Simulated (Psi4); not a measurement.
**One shape, several levels: doublet SiO+**

Aim: a comparison of 6 runs (U-revPBE/def2-TZVPPD, U-wB97M-V/def2-TZVPPD, U-wB97X/def2-TZVPPD, UCAM-B3LYP/def2-TZVPPD, UPBE0/def2-TZVPPD, UTPSS/def2-TZVPPD) of doublet SiO+. 

Program for the calculation: Psi4 1.11.

1 further run of the same task is left out (it didn't finish).

**What is known from experiment.**

The adiabatic ionisation energy of gaseous SiO is estimated as $11.59 \pm 0.01$ eV from 1+1 REMPI of a laser-ablated plume in a Paul trap, allowing for a lowering of the threshold by the trap field of at most about 17 meV [1]. An earlier photoelectron value, quoted in the same work, is $11.61 \pm 0.01$ eV [1]. The two agree within their uncertainties, though the photoelectron value is reported to disagree with an earlier fit to a Rydberg series [1].

The $A\,^1\Pi \leftarrow X\,^1\Sigma^+$ absorption of SiO in solid neon is a vibrational progression that starts at about 235 nm at 6 K [2] and extends to shorter wavelengths. A very weak progression from laser-vaporised $\mathrm{Mg_2SiO_4}$, also in neon, originates at 234 nm at 6.3 K [3]. In the gas, REMPI places the (5,0) band at 213.977 nm and the (6,0) band at 210.47 nm [1]. These are origins and single vibronic bands, not vertical excitation energies.

The Si–O stretching fundamental in solid neon lies at 1228 $\mathrm{cm^{-1}}$ at 6.3 K [3]; a second study, at 6.5 K, finds 1228.5 $\mathrm{cm^{-1}}$ in one experiment and 1228.0 $\mathrm{cm^{-1}}$ in the others [4]. Anharmonicity puts the harmonic wavenumber of the free molecule roughly 12 $\mathrm{cm^{-1}}$ above its fundamental.

Sources

[1] "IP determination and 1+1 REMPI spectrum of SiO at 210-220 nm with implications for SiO$^{+}$ ion trap loading" (2017, arXiv:1710.08905)
[2] "Formation of silicon oxide grains at low temperature" (2013, arXiv:1312.5517)
[3] "Cold condensation of dust in the ISM" (2015, arXiv:1502.00388)
[4] "Separate silicate and carbonaceous solids formed from mixed atomic and molecular species diffusing in neon ice" (2020, arXiv:2002.10728)

The runs below aren't set against these values.

## (1) The molecule

The species is SiO+ (2 atoms), meant as a doublet with charge +1. As SMILES of the parent species, `O=[Si]`. Geometry: relaxed at PBE0-D4/def2-TZVP. That shape belongs to the parent species and isn't relaxed for this state.

Bond lengths: O1–Si2 1.509 Å.

## (2) A single-point energy at U-revPBE/def2-TZVPPD (run 1)

The input, osi.xyz:

```xyz
2
OSi
O     -0.640700     0.231500    -0.324000
Si     0.640700    -0.231500     0.324000
```

The input, calc.py:

```python
import psi4

psi4.set_memory('1600 MB')
psi4.set_num_threads(1)
psi4.core.set_output_file('psi4.out', False)

with open('osi.xyz') as f:
    atoms = ''.join(f.readlines()[2:])
molecule = psi4.geometry('1 2\n' + atoms + 'symmetry c1')

options = {'reference': 'uks', 'puream': True, 'e_convergence': 1e-09, 'd_convergence': 1e-08, 'scf_type': 'pk', 'dft_radial_points': 99, 'dft_spherical_points': 590, 'maxiter': 200}
psi4.set_options(options)

E, wfn = psi4.energy('revpbe/def2-TZVPPD', return_wfn=True)
psi4.oeprop(wfn, 'MULLIKEN_CHARGES', 'LOWDIN_CHARGES', 'DIPOLE')
print(f'revpbe/def2-TZVPPD energy: {E:.10f} Eh')
for k, v in sorted(psi4.core.scalar_variables().items()):
    print(f'{k:45s} {v:18.10f}')
```

Command:

```console
python calc.py
```

psi4.out:

```text
[...]
  Running in c1 symmetry.
[...]
  Nuclear repulsion =   39.283332351226669
[...]
  Multiplicity = 2
[...]
  Nalpha       = 11
  Nbeta        = 10
[...]
    Number of basis functions: 88
[...]
   @UKS iter   1:  -363.87304725150227    3.19557e-01   1.08484e-02 DIIS/ADIIS
[...]
   @UKS iter  13:  -364.27358449274277   -3.04112e-11   6.01649e-09 DIIS
[...]
   @S^2 Observed:                7.552225941E-01
[...]
  @UKS Final Energy:  -364.27358449274277
   => Energetics <=
    Nuclear Repulsion Energy =             39.2833323512266688
    One-Electron Energy =                -575.5585427651751615
    Two-Electron Energy =                 201.0726065574641552
    DFT Exchange-Correlation Energy =     -29.0709806362584509
    Empirical Dispersion Energy =           0.0000000000000000
    VV10 Nonlocal Energy =                  0.0000000000000000
    Total Energy =                       -364.2735844927427706
[...]
 Multipole Moments:
 ------------------------------------------------------------------------------------
     Multipole            Electronic (a.u.)      Nuclear  (a.u.)        Total (a.u.)
 ------------------------------------------------------------------------------------
 L = 1.  Multiply by 2.5417464519 to convert [e a0] to [Debye]
 Dipole X            :         -0.0000000            0.0000000           -0.0000000
 Dipole Y            :          0.0000000            0.0000000            0.0000000
 Dipole Z            :          1.6889965            0.0073522            1.6963487
 Magnitude           :                                                    1.6963487
[...]
```

On the terminal:

```text
revpbe/def2-TZVPPD energy: -364.2735844927 Eh
CURRENT ENERGY                                   -364.2735844927
CURRENT REFERENCE ENERGY                         -364.2735844927
DD SOLVATION ENERGY                                 0.0000000000
DFT FUNCTIONAL TOTAL ENERGY                      -364.2735844927
DFT TOTAL ENERGY                                 -364.2735844927
DFT VV10 ENERGY                                     0.0000000000
DFT XC ENERGY                                     -29.0709806363
GRID ELECTRONS ALPHA                               10.9999999909
GRID ELECTRONS BETA                                 9.9999999935
GRID ELECTRONS TOTAL                               20.9999999844
NUCLEAR REPULSION ENERGY                           39.2833323512
ONE-ELECTRON ENERGY                              -575.5585427652
PCM POLARIZATION ENERGY                             0.0000000000
PE ENERGY                                           0.0000000000
SCF ITERATION ENERGY                             -364.2735844927
SCF ITERATIONS                                     13.0000000000
SCF TOTAL ENERGY                                 -364.2735844927
TWO-ELECTRON ENERGY                               201.0726065575
XC GRID RADIAL POINTS                              99.0000000000
XC GRID SPHERICAL POINTS                          590.0000000000
XC GRID TOTAL POINTS                           113634.0000000000
```

Wall time 11 s (1 thread of AMD EPYC 7R43 (Zen 3), shared host); peak memory 0.58 GiB.

## (3) A single-point energy at U-wB97M-V/def2-TZVPPD (run 2)

The input, osi.dat:

```
memory 1600 mb

molecule geom {
  1 2
  O     -1.21074753     0.43747160    -0.61227126
  Si     1.21074753    -0.43747160     0.61227126
  units au
  symmetry c1
}

set {
  basis                def2-TZVPPD
  reference            uks
  puream               true
  e_convergence        1e-09
  d_convergence        1e-08
  scf_type             pk
  dft_radial_points    99
  dft_spherical_points 590
  maxiter              200
}

energy("wb97m-v")
```

Command:

```console
psi4 -n 1 osi.dat osi.out
```

osi.out:

```text
[...]
  Running in c1 symmetry.
[...]
  Nuclear repulsion =   39.283332356482084
[...]
  Multiplicity = 2
[...]
  Nalpha       = 11
  Nbeta        = 10
[...]
    Number of basis functions: 88
[...]
   @UKS iter   1:  -364.03524215370390   -1.18282e-01   8.69344e-03 DIIS/ADIIS
[...]
   @UKS iter  15:  -364.31423910695571   -5.11591e-12   4.35717e-09 DIIS
[...]
   @S^2 Observed:                7.589674402E-01
[...]
  @UKS Final Energy:  -364.31423910695571
   => Energetics <=
    Nuclear Repulsion Energy =             39.2833323564820844
    One-Electron Energy =                -575.5113326130490350
    Two-Electron Energy =                 193.9375801426872670
    DFT Exchange-Correlation Energy =     -22.1138252592093849
    Empirical Dispersion Energy =           0.0000000000000000
    VV10 Nonlocal Energy =                  0.0900062661333447
    Total Energy =                       -364.3142391069557107
[...]
 Multipole Moments:
 ------------------------------------------------------------------------------------
     Multipole            Electronic (a.u.)      Nuclear  (a.u.)        Total (a.u.)
 ------------------------------------------------------------------------------------
 L = 1.  Multiply by 2.5417464519 to convert [e a0] to [Debye]
 Dipole X            :         -0.0000000            0.0000000           -0.0000000
 Dipole Y            :         -0.0000000           -0.0000000           -0.0000000
 Dipole Z            :          1.7451865            0.0073522            1.7525388
 Magnitude           :                                                    1.7525388
[...]
```

Wall time 38 s (1 thread of AMD EPYC 7R43 (Zen 3), shared host); peak memory 1 GiB.

Runs 3 to 5 aren't shown in full; the table further down has their settings and results.

## (4) A single-point energy at UTPSS/def2-TZVPPD (run 6)

osi.xyz is that of step 2.

The input, osi_ase.py:

```python
import numpy as np
from ase.calculators.psi4 import Psi4
from ase.io import read

a = read('osi.xyz')
calc = Psi4(atoms=a, method='tpss', basis='def2-TZVPPD', memory='1600MB', num_threads=1, charge=1, multiplicity=2, label='psi4-calc', reference='uks')
calc.psi4.set_options({'puream': True, 'e_convergence': 1e-09, 'd_convergence': 1e-08, 'scf_type': 'pk', 'dft_radial_points': 99, 'dft_spherical_points': 590, 'maxiter': 200})
a.calc = calc

print(f'energy: {a.get_potential_energy():.6f} eV')
```

Command:

```console
python osi_ase.py
```

psi4-calc.dat:

```text
[...]
  Running in c1 symmetry.
[...]
  Nuclear repulsion =   39.283332351226669
[...]
  Multiplicity = 2
[...]
  Nalpha       = 11
  Nbeta        = 10
[...]
    Number of basis functions: 88
[...]
   @UKS iter   1:  -363.97842683382237    3.04971e-01   1.08315e-02 ADIIS/DIIS
[...]
   @UKS iter  14:  -364.37821723619641   -1.13687e-13   1.81904e-09 DIIS
[...]
   @S^2 Observed:                7.567365644E-01
[...]
  @UKS Final Energy:  -364.37821723619641
   => Energetics <=
    Nuclear Repulsion Energy =             39.2833323512266688
    One-Electron Energy =                -575.5861393291404511
    Two-Electron Energy =                 201.1092782531066518
    DFT Exchange-Correlation Energy =     -29.1846885113892895
    Empirical Dispersion Energy =           0.0000000000000000
    VV10 Nonlocal Energy =                  0.0000000000000000
    Total Energy =                       -364.3782172361964058
[...]
 Multipole Moments:
 ------------------------------------------------------------------------------------
     Multipole            Electronic (a.u.)      Nuclear  (a.u.)        Total (a.u.)
 ------------------------------------------------------------------------------------
 L = 1.  Multiply by 2.5417464519 to convert [e a0] to [Debye]
 Dipole X            :          1.4369093            0.0062444            1.4431537
 Dipole Y            :         -0.5191892           -0.0022563           -0.5214454
 Dipole Z            :          0.7266406            0.0031578            0.7297983
 Magnitude           :                                                    1.6991773
[...]
```

The script printed:

```text
energy: -9915.236328 eV
```

Run time: 26 s. Hardware: 1 thread of AMD EPYC 7R43 (Zen 3), shared host; peak memory 0.98 GiB.

## (5) Overview of the runs

| run | level | task | energy (Eh) | HOMO energy (eV) | LUMO energy (eV) | ⟨S²⟩ | wall time |
| --- | --- | --- | --- | --- | --- | --- | --- |
| 1 | U-revPBE/def2-TZVPPD | energy | -364.273584 | -16.23 | -15.06 | 0.755 | 11 s |
| 2 | U-wB97M-V/def2-TZVPPD | energy | -364.314239 | -20.23 | -11.99 | 0.759 | 38 s |
| 3 | U-wB97X/def2-TZVPPD | gradient | -364.311304 | -20.34 | -11.94 | 0.764 | 20 s |
| 4 | UCAM-B3LYP/def2-TZVPPD | gradient | -364.325609 | -19.35 | -12.96 | 0.762 | 20 s |
| 5 | UPBE0/def2-TZVPPD | energy | -364.139991 | -17.85 | -14.02 | 0.762 | 10 s |
| 6 | UTPSS/def2-TZVPPD | energy | -364.378217 | -16.42 | -14.97 | 0.757 | 26 s |

## (6) What came out

```
                                 quantity          value
                      run 6: total energy  -364.37822 Eh
run 6: HOMO energy (highest over α and β)      -16.42 eV
 run 6: LUMO energy (lowest over α and β)      -14.97 eV
                              run 6: ⟨S²⟩          0.757
```

Totals of different functionals can't be ranked against each other. All runs together took 2.1 min, the longest 38 s.
